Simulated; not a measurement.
In plane-wave PAW PBEsol, AlRu in the CsCl type structure (Pm-3m) relaxes to a = 2.976 Å. Against the elements it lies at -0.63 eV/atom, with no fitted shifts.

Electronic character: metallic (no gap). Gap from PBEsol with spin–orbit coupling: none (metallic).

An equation-of-state fit gives a bulk modulus of 219 GPa. The relaxed-ion elastic constants in GPa are C11 = 340, C12 = 159, C44 = 136. The elastic constants imply a Debye temperature near 531 K. The highest mode at Γ lies at 9.63 THz.

Measured, for comparison: ΔH_f (eV/atom) -0.64 [room temperature; 298 K; as given in Amanda Wang, Ryan Kingsbury, Matthew McDermott et al., Scientific Reports (2021), doi:10.1038/s41598-021-94550-5] against -0.63. The calculation is for a static lattice.

The cell was relaxed with PBEsol under the symmetry of its start. No spin polarisation was allowed. As this level gives no gap, shear constants depend on the k-mesh and smearing (Fermi–Dirac, 0.1 eV here). As this level gives no gap, phonon frequencies hold no LO–TO term and depend on the k-mesh and smearing (Fermi–Dirac, 0.1 eV here). The references are the lowest solids computed at this level, not always the standard phases. Scalar-relativistic: spin–orbit coupling is off unless named, which matters more the heavier the elements.

Potentials: the earlier of the program's two PAW sets. The files were generated under PBE; for other functionals the program regenerates the frozen cores, and for LDA and PBEsol the local potential too.
